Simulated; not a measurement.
**AlH₃O (triplet): B2PLYP, PBE-QIDH, RPA-PBE over a scan of the distance Al1–H4 along a hydrogen transfer, cc-pVDZ**

Aim: run AlH₃O (triplet) with these functionals over a scan of the distance Al1–H4 along a hydrogen transfer, and hold them against the top wave-function level at the same points.

The runs use an electronic-structure code, Gaussian basis; cc-pVDZ, all electrons in the functionals, frozen cores in the correlation of double hybrids and RPA.

To be run: B2PLYP, PBE-QIDH, RPA-PBE, at 1.475 Å; 1.586 Å; 1.641 Å; 1.697 Å; 1.753 Å; 1.808 Å; 1.864 Å; 1.919 Å; 1.975 Å.

13 further runs of the same task are left out: 9 for a known fault of the program, 1 for a mislabelled method, 3 that didn't finish.

## Step 1: The system

The geometry derives from fragments relaxed apart (PBE0/def2-TZVP) and kept rigid, so it is no stationary point. A hydrogen atom is moved between rigid fragments.

5 atoms, charge 0, spin multiplicity 3.

Atoms are counted from 1 here; the program's logs count them from 0.

Bond lengths: Al1–H2 1.586 Å, Al1–H3 1.586 Å, Al1–H4 1.586 Å. Angles: H2–Al1–H3 120.0°, H2–Al1–H4 120.0°, H3–Al1–H4 120.0°.

As a file:

```
Al   -1.0312    0.0000    0.0000
H    -1.8241    1.3734    0.0000
H    -1.8241   -1.3734    0.0000
H     0.5547    0.0000    0.0000
O     1.9338    0.0000    0.0000
```

No dispersion term is added.

The geometry shown and the zero of energy belong to the point 1.586 Å. The yardstick, UCCSDT(Q), and other wave-function levels (R restricted, U unrestricted, valence and pair active spaces) come from earlier runs.

## Step 2: B2PLYP, 1.475 Å

Input file in.yaml:

```yaml
crystal:
  periodic: [false, false, false]
  atoms:
    - {symbol: Al, position_ang: [-1.028730, 0.000000, 0.000000]}
    - {symbol: H, position_ang: [-1.821654, 1.373384, 0.000000]}
    - {symbol: H, position_ang: [-1.821654, -1.373384, 0.000000]}
    - {symbol: H, position_ang: [0.446270, 0.000000, 0.000000]}
    - {symbol: O, position_ang: [1.936270, 0.000000, 0.000000]}
basis:
  gaussian: {orbitals: cc-pVDZ}
magnetization: {spin_polarized: true, initial_magnetization: 2}
hamiltonian: {xc: {name: B2PLYP}}
correlation: {electrons: outside_noble_gas}
```

The run is started by

```bash
> dft run in.yaml --threads 1 --pin off --events-out ev --progress --plain --max-ram 2393MiB
```

Output, shortened:

```text
Functional definition: B2PLYP
  name "B2PLYP"
  cite "Grimme, J. Chem. Phys. 124, 034108 (2006) doi:10.1063/1.2148954"
  cite "Becke, Phys. Rev. A 38, 3098 (1988) doi:10.1103/PhysRevA.38.3098"
  cite "Lee, Yang & Parr, Phys. Rev. B 37, 785 (1988) doi:10.1103/PhysRevB.37.785"
[...]
435 factors; integrals over basis functions are off by at most 1.5e-3 eV
[...]
mean field -8680.46904048 eV, -319.0013534045 hartree, gradient 5.6e-9 eV, S^2 2.010291; 4 other end points of the search recorded, 0 dependent functions left out
6 core orbitals not correlated: weight in the atoms' cores, before any rotation towards them, 1.000 or more for the frozen orbitals, at most 0.000 for the correlated occupied ones
reference -8680.46917908 eV, -319.0013584977 hartree; 7, 5 occupied and 34, 36 virtual orbitals, 435 factors
second order -6.49603364 eV of doubles, -0.00000000 eV of singles
Total energy: -8682.22310816 eV, -319.0658142026 hartree
```

Wall time 2.3 s (1 thread of AMD EPYC 9R45, shared host).

From the report: ⟨S²⟩ of the determinant 2.010 (pure triplet: 2.00).

## Step 3: B2PLYP, 1.586 Å

Input file in.yaml:

```yaml
crystal:
  periodic: [false, false, false]
  atoms:
    - {symbol: Al, position_ang: [-1.031159, 0.000000, 0.000000]}
    - {symbol: H, position_ang: [-1.824083, 1.373384, 0.000000]}
    - {symbol: H, position_ang: [-1.824083, -1.373384, 0.000000]}
    - {symbol: H, position_ang: [0.554688, 0.000000, 0.000000]}
    - {symbol: O, position_ang: [1.933841, 0.000000, 0.000000]}
basis:
  gaussian: {orbitals: cc-pVDZ}
magnetization: {spin_polarized: true, initial_magnetization: 2}
hamiltonian: {xc: {name: B2PLYP}}
correlation: {electrons: outside_noble_gas}
```

The command is unchanged.

Output, shortened:

```text
Functional definition: B2PLYP
  name "B2PLYP"
  cite "Grimme, J. Chem. Phys. 124, 034108 (2006) doi:10.1063/1.2148954"
  cite "Becke, Phys. Rev. A 38, 3098 (1988) doi:10.1103/PhysRevA.38.3098"
  cite "Lee, Yang & Parr, Phys. Rev. B 37, 785 (1988) doi:10.1103/PhysRevB.37.785"
[...]
439 factors; integrals over basis functions are off by at most 1.3e-3 eV
[...]
mean field -8680.56687311 eV, -319.0049486872 hartree, gradient 8.3e-7 eV, S^2 2.015577; 2 other end points of the search recorded, 0 dependent functions left out
6 core orbitals not correlated: weight in the atoms' cores, before any rotation towards them, 1.000 or more for the frozen orbitals, at most 0.000 for the correlated occupied ones
reference -8680.56701190 eV, -319.0049537877 hartree; 7, 5 occupied and 34, 36 virtual orbitals, 439 factors
second order -6.73447222 eV of doubles, -0.00000000 eV of singles
Total energy: -8682.38531940 eV, -319.0717753558 hartree
```

Run time: 1.6 s. Hardware: 1 thread of AMD EPYC 9R45, shared host.

From the report: ⟨S²⟩ of the determinant 2.016 (pure triplet: 2.00).

## Step 4: B2PLYP, 1.641 Å

Input file in.yaml:

```yaml
crystal:
  periodic: [false, false, false]
  atoms:
    - {symbol: Al, position_ang: [-1.032367, 0.000000, 0.000000]}
    - {symbol: H, position_ang: [-1.825291, 1.373384, 0.000000]}
    - {symbol: H, position_ang: [-1.825291, -1.373384, 0.000000]}
    - {symbol: H, position_ang: [0.608633, 0.000000, 0.000000]}
    - {symbol: O, position_ang: [1.932633, 0.000000, 0.000000]}
basis:
  gaussian: {orbitals: cc-pVDZ}
magnetization: {spin_polarized: true, initial_magnetization: 2}
hamiltonian: {xc: {name: B2PLYP}}
correlation: {electrons: outside_noble_gas}
```

Same command.

Output, shortened:

```text
Functional definition: B2PLYP
  name "B2PLYP"
  cite "Grimme, J. Chem. Phys. 124, 034108 (2006) doi:10.1063/1.2148954"
  cite "Becke, Phys. Rev. A 38, 3098 (1988) doi:10.1103/PhysRevA.38.3098"
  cite "Lee, Yang & Parr, Phys. Rev. B 37, 785 (1988) doi:10.1103/PhysRevB.37.785"
[...]
439 factors; integrals over basis functions are off by at most 1.2e-3 eV
[...]
mean field -8680.59440713 eV, -319.0059605440 hartree, gradient 9.1e-7 eV, S^2 2.018145; 2 other end points of the search recorded, 0 dependent functions left out
6 core orbitals not correlated: weight in the atoms' cores, before any rotation towards them, 1.000 or more for the frozen orbitals, at most 0.000 for the correlated occupied ones
reference -8680.59454637 eV, -319.0059656607 hartree; 7, 5 occupied and 34, 36 virtual orbitals, 439 factors
second order -6.86208230 eV of doubles, -0.00000000 eV of singles
Total energy: -8682.44730859 eV, -319.0740534165 hartree
```

Run time: 1.5 s. Hardware: 1 thread of AMD EPYC 9R45, shared host.

From the report: ⟨S²⟩ of the determinant 2.018 (pure triplet: 2.00).

From 1.586 Å: -0.062 eV.

## Step 5: B2PLYP, 1.697 Å

Input file in.yaml:

```yaml
crystal:
  periodic: [false, false, false]
  atoms:
    - {symbol: Al, position_ang: [-1.033594, 0.000000, 0.000000]}
    - {symbol: H, position_ang: [-1.826518, 1.373384, 0.000000]}
    - {symbol: H, position_ang: [-1.826518, -1.373384, 0.000000]}
    - {symbol: H, position_ang: [0.663406, 0.000000, 0.000000]}
    - {symbol: O, position_ang: [1.931406, 0.000000, 0.000000]}
basis:
  gaussian: {orbitals: cc-pVDZ}
magnetization: {spin_polarized: true, initial_magnetization: 2}
hamiltonian: {xc: {name: B2PLYP}}
correlation: {electrons: outside_noble_gas}
```

Same command.

Output, shortened:

```text
Functional definition: B2PLYP
  name "B2PLYP"
  cite "Grimme, J. Chem. Phys. 124, 034108 (2006) doi:10.1063/1.2148954"
  cite "Becke, Phys. Rev. A 38, 3098 (1988) doi:10.1103/PhysRevA.38.3098"
  cite "Lee, Yang & Parr, Phys. Rev. B 37, 785 (1988) doi:10.1103/PhysRevB.37.785"
[...]
439 factors; integrals over basis functions are off by at most 1.0e-3 eV
[...]
mean field -8680.63308266 eV, -319.0073818434 hartree, gradient 9.5e-9 eV, S^2 2.019550; 2 other end points of the search recorded, 0 dependent functions left out
6 core orbitals not correlated: weight in the atoms' cores, before any rotation towards them, 1.000 or more for the frozen orbitals, at most 0.000 for the correlated occupied ones
reference -8680.63322261 eV, -319.0073869865 hartree; 7, 5 occupied and 34, 36 virtual orbitals, 439 factors
second order -6.98212219 eV of doubles, -0.00000000 eV of singles
Total energy: -8682.51839560 eV, -319.0766658160 hartree
```

It took 2.1 s on 1 thread of AMD EPYC 9R45, shared host.

From the report: ⟨S²⟩ of the determinant 2.020 (pure triplet: 2.00).

From 1.586 Å: -0.133 eV.

## Step 6: B2PLYP, 1.753 Å

Input file in.yaml:

```yaml
crystal:
  periodic: [false, false, false]
  atoms:
    - {symbol: Al, position_ang: [-1.034821, 0.000000, 0.000000]}
    - {symbol: H, position_ang: [-1.827745, 1.373384, 0.000000]}
    - {symbol: H, position_ang: [-1.827745, -1.373384, 0.000000]}
    - {symbol: H, position_ang: [0.718179, 0.000000, 0.000000]}
    - {symbol: O, position_ang: [1.930179, 0.000000, 0.000000]}
basis:
  gaussian: {orbitals: cc-pVDZ}
magnetization: {spin_polarized: true, initial_magnetization: 2}
hamiltonian: {xc: {name: B2PLYP}}
correlation: {electrons: outside_noble_gas}
```

Launched as before.

Output, shortened:

```text
Functional definition: B2PLYP
  name "B2PLYP"
  cite "Grimme, J. Chem. Phys. 124, 034108 (2006) doi:10.1063/1.2148954"
  cite "Becke, Phys. Rev. A 38, 3098 (1988) doi:10.1103/PhysRevA.38.3098"
  cite "Lee, Yang & Parr, Phys. Rev. B 37, 785 (1988) doi:10.1103/PhysRevB.37.785"
[...]
438 factors; integrals over basis functions are off by at most 1.9e-3 eV
[...]
mean field -8680.69552997 eV, -319.0096767398 hartree, gradient 2.2e-6 eV, S^2 2.018963; 2 other end points of the search recorded, 0 dependent functions left out
6 core orbitals not correlated: weight in the atoms' cores, before any rotation towards them, 1.000 or more for the frozen orbitals, at most 0.000 for the correlated occupied ones
reference -8680.69567079 eV, -319.0096819147 hartree; 7, 5 occupied and 34, 36 virtual orbitals, 438 factors
second order -7.07459349 eV of doubles, -0.00000000 eV of singles
Total energy: -8682.60581103 eV, -319.0798782739 hartree
```

Wall time 1.5 s (1 thread of AMD EPYC 9R45, shared host).

From the report: ⟨S²⟩ of the determinant 2.019 (pure triplet: 2.00).

From 1.586 Å: -0.220 eV.

## Step 7: B2PLYP, 1.808 Å

Input file in.yaml:

```yaml
crystal:
  periodic: [false, false, false]
  atoms:
    - {symbol: Al, position_ang: [-1.036026, 0.000000, 0.000000]}
    - {symbol: H, position_ang: [-1.828950, 1.373384, 0.000000]}
    - {symbol: H, position_ang: [-1.828950, -1.373384, 0.000000]}
    - {symbol: H, position_ang: [0.771974, 0.000000, 0.000000]}
    - {symbol: O, position_ang: [1.928974, 0.000000, 0.000000]}
basis:
  gaussian: {orbitals: cc-pVDZ}
magnetization: {spin_polarized: true, initial_magnetization: 2}
hamiltonian: {xc: {name: B2PLYP}}
correlation: {electrons: outside_noble_gas}
```

Launched as before.

Output, shortened:

```text
Functional definition: B2PLYP
  name "B2PLYP"
  cite "Grimme, J. Chem. Phys. 124, 034108 (2006) doi:10.1063/1.2148954"
  cite "Becke, Phys. Rev. A 38, 3098 (1988) doi:10.1103/PhysRevA.38.3098"
  cite "Lee, Yang & Parr, Phys. Rev. B 37, 785 (1988) doi:10.1103/PhysRevB.37.785"
[...]
437 factors; integrals over basis functions are off by at most 2.0e-3 eV
[...]
mean field -8680.78257295 eV, -319.0128755102 hartree, gradient 4.3e-6 eV, S^2 2.016584; 2 other end points of the search recorded, 0 dependent functions left out
6 core orbitals not correlated: weight in the atoms' cores, before any rotation towards them, 1.000 or more for the frozen orbitals, at most 0.000 for the correlated occupied ones
reference -8680.78271458 eV, -319.0128807151 hartree; 7, 5 occupied and 34, 36 virtual orbitals, 437 factors
second order -7.12240525 eV of doubles, -0.00000000 eV of singles
Total energy: -8682.70576400 eV, -319.0835514778 hartree
```

Run time: 1.5 s. Hardware: 1 thread of AMD EPYC 9R45, shared host.

From the report: ⟨S²⟩ of the determinant 2.017 (pure triplet: 2.00).

From 1.586 Å: -0.320 eV.

## Step 8: B2PLYP, 1.864 Å

Input file in.yaml:

```yaml
crystal:
  periodic: [false, false, false]
  atoms:
    - {symbol: Al, position_ang: [-1.037253, 0.000000, 0.000000]}
    - {symbol: H, position_ang: [-1.830177, 1.373384, 0.000000]}
    - {symbol: H, position_ang: [-1.830177, -1.373384, 0.000000]}
    - {symbol: H, position_ang: [0.826747, 0.000000, 0.000000]}
    - {symbol: O, position_ang: [1.927747, 0.000000, 0.000000]}
basis:
  gaussian: {orbitals: cc-pVDZ}
magnetization: {spin_polarized: true, initial_magnetization: 2}
hamiltonian: {xc: {name: B2PLYP}}
correlation: {electrons: outside_noble_gas}
```

Same command.

Output, shortened:

```text
Functional definition: B2PLYP
  name "B2PLYP"
  cite "Grimme, J. Chem. Phys. 124, 034108 (2006) doi:10.1063/1.2148954"
  cite "Becke, Phys. Rev. A 38, 3098 (1988) doi:10.1103/PhysRevA.38.3098"
  cite "Lee, Yang & Parr, Phys. Rev. B 37, 785 (1988) doi:10.1103/PhysRevB.37.785"
[...]
437 factors; integrals over basis functions are off by at most 1.9e-3 eV
[...]
mean field -8680.88601285 eV, -319.0166768563 hartree, gradient 2.6e-6 eV, S^2 2.013381; 4 other end points of the search recorded, 0 dependent functions left out
6 core orbitals not correlated: weight in the atoms' cores, before any rotation towards them, 1.000 or more for the frozen orbitals, at most 0.000 for the correlated occupied ones
reference -8680.88615515 eV, -319.0166820857 hartree; 7, 5 occupied and 34, 36 virtual orbitals, 437 factors
second order -7.12108369 eV of doubles, -0.00000000 eV of singles
Total energy: -8682.80884774 eV, -319.0873397354 hartree
```

Wall time 2.7 s (1 thread of AMD EPYC 9R45, shared host).

From the report: ⟨S²⟩ of the determinant 2.013 (pure triplet: 2.00).

From 1.586 Å: -0.424 eV.

## Step 9: B2PLYP, 1.919 Å

Input file in.yaml:

```yaml
crystal:
  periodic: [false, false, false]
  atoms:
    - {symbol: Al, position_ang: [-1.038458, 0.000000, 0.000000]}
    - {symbol: H, position_ang: [-1.831382, 1.373384, 0.000000]}
    - {symbol: H, position_ang: [-1.831382, -1.373384, 0.000000]}
    - {symbol: H, position_ang: [0.880542, 0.000000, 0.000000]}
    - {symbol: O, position_ang: [1.926542, 0.000000, 0.000000]}
basis:
  gaussian: {orbitals: cc-pVDZ}
magnetization: {spin_polarized: true, initial_magnetization: 2}
hamiltonian: {xc: {name: B2PLYP}}
correlation: {electrons: outside_noble_gas}
```

Launched as before.

Output, shortened:

```text
Functional definition: B2PLYP
  name "B2PLYP"
  cite "Grimme, J. Chem. Phys. 124, 034108 (2006) doi:10.1063/1.2148954"
  cite "Becke, Phys. Rev. A 38, 3098 (1988) doi:10.1103/PhysRevA.38.3098"
  cite "Lee, Yang & Parr, Phys. Rev. B 37, 785 (1988) doi:10.1103/PhysRevB.37.785"
[...]
437 factors; integrals over basis functions are off by at most 1.6e-3 eV
[...]
mean field -8680.97665785 eV, -319.0200079987 hartree, gradient 2.1e-6 eV, S^2 2.010527; 4 other end points of the search recorded, 0 dependent functions left out
6 core orbitals not correlated: weight in the atoms' cores, before any rotation towards them, 1.000 or more for the frozen orbitals, at most 0.000 for the correlated occupied ones
reference -8680.97680061 eV, -319.0200132451 hartree; 7, 5 occupied and 34, 36 virtual orbitals, 437 factors
second order -7.07747417 eV of doubles, -0.00000000 eV of singles
Total energy: -8682.88771864 eV, -319.0902381873 hartree
```

Run time: 2.8 s. Hardware: 1 thread of AMD EPYC 9R45, shared host.

From the report: ⟨S²⟩ of the determinant 2.011 (pure triplet: 2.00).

From 1.586 Å: -0.502 eV.

## Step 10: B2PLYP, 1.975 Å

Input file in.yaml:

```yaml
crystal:
  periodic: [false, false, false]
  atoms:
    - {symbol: Al, position_ang: [-1.039685, 0.000000, 0.000000]}
    - {symbol: H, position_ang: [-1.832609, 1.373384, 0.000000]}
    - {symbol: H, position_ang: [-1.832609, -1.373384, 0.000000]}
    - {symbol: H, position_ang: [0.935315, 0.000000, 0.000000]}
    - {symbol: O, position_ang: [1.925315, 0.000000, 0.000000]}
basis:
  gaussian: {orbitals: cc-pVDZ}
magnetization: {spin_polarized: true, initial_magnetization: 2}
hamiltonian: {xc: {name: B2PLYP}}
correlation: {electrons: outside_noble_gas}
```

The command is unchanged.

Output, shortened:

```text
Functional definition: B2PLYP
  name "B2PLYP"
  cite "Grimme, J. Chem. Phys. 124, 034108 (2006) doi:10.1063/1.2148954"
  cite "Becke, Phys. Rev. A 38, 3098 (1988) doi:10.1103/PhysRevA.38.3098"
  cite "Lee, Yang & Parr, Phys. Rev. B 37, 785 (1988) doi:10.1103/PhysRevB.37.785"
[...]
437 factors; integrals over basis functions are off by at most 1.4e-3 eV
[...]
mean field -8681.01773391 eV, -319.0215175160 hartree, gradient 5.2e-6 eV, S^2 2.008396; 2 other end points of the search recorded, 0 dependent functions left out
6 core orbitals not correlated: weight in the atoms' cores, before any rotation towards them, 1.000 or more for the frozen orbitals, at most 0.000 for the correlated occupied ones
reference -8681.01787699 eV, -319.0215227742 hartree; 7, 5 occupied and 34, 36 virtual orbitals, 437 factors
second order -7.00392122 eV of doubles, -0.00000000 eV of singles
Total energy: -8682.90893572 eV, -319.0910179007 hartree
```

Wall time 1.7 s (1 thread of AMD EPYC 9R45, shared host).

From the report: ⟨S²⟩ of the determinant 2.008 (pure triplet: 2.00).

From 1.586 Å: -0.524 eV.

(Continued in part 2 of 3.)
